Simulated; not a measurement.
GaAs (zinc blende, space group No. 216), LDA (plane waves, PAW), all energies at zero smearing, with the estimated change up to a 700 eV cutoff added, with one set of potentials and settings (totals compare only within such a set). Cell of 2 atoms (1 Ga, 1 As): -8481.307 eV.

```
element            reference phase  E (eV/atom)
-------  -------------------------  -----------
Ga       Cmce, 4 atoms in the cell   -3706.9858
As       R-3m, 2 atoms in the cell   -4773.6775
```

Formation energy per atom, worked out: (-8481.307 − 1×(-3706.9858) − 1×(-4773.6775))/2 = -0.322 eV/atom (-31 kJ per mol of atoms), at 0 K, without zero-point energy or fitted corrections.

Measured, for comparison: ΔH_f (eV/atom) -0.37 [room temperature; 298 K; as given in Yubo Zhang, Daniil A. Kitchaev, Julia Yang et al., npj Computational Materials (2018), doi:10.1038/s41524-018-0065-z] against -0.32. The calculation is for a static lattice.

Space group F-43m (zinc blende). The LDA relaxation kept the symmetry of its start. The references are the lowest solids computed at this level, not always the standard phases.

Potentials: the earlier of the program's two PAW sets. The files were generated under PBE; for other functionals the program regenerates the frozen cores, and for LDA and PBEsol the local potential too.
